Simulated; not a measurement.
Chalcopyrite CuGaS2 was calculated with BLYP (PAW).

Settings: plane-wave cutoff 520 eV, 10×10×10 k mesh, Fermi–Dirac smearing 0.01 eV, no spin polarisation, scalar-relativistic PAW data made under PBE.

Shape and atoms are relaxed at each volume.

The direct gap at Γ against volume; x = 100 ln(V/20.382 Å³). One gap is withheld.

| V (Å³/atom) | x | gap (eV) |
|---|---|---|
| 19.567 | -4.08 | ? |
| 19.974 | -2.02 | 0.452 |
| 20.382 | 0.00 | 0.361 |
| 20.790 | 1.98 | 0.275 |
| 21.197 | 3.92 | 0.194 |

**Question.** Fit a straight line to the rows shown, give the volume deformation potential and predict the withheld gap.

**Answer.** Means of the 4 rows: x̄ = 0.970, ȳ = 0.3205 eV. Σ(x − x̄)(y − ȳ) = -0.8516 and Σ(x − x̄)² = 19.604, so the slope is -0.0434 eV per unit of x, and dE_g/d ln V = -4.3 eV. At x = -4.08: 0.3205 + (-0.0434) × (-4.08 − (0.970)) = 0.540 eV. The run gives 0.550 eV, 0.010 eV above the line, as the curve bends the same way over all rows.

Measured, for comparison: band gap 2.5 eV (temperature not stated, no zero-point or thermal correction, direct or pseudo-direct at Γ; as tabulated in Ghosh et al. (2024), arXiv:2401.16805).

Spin–orbit coupling is not included.

Note: the bulk modulus comes from volumes at which shape and atoms were relaxed.
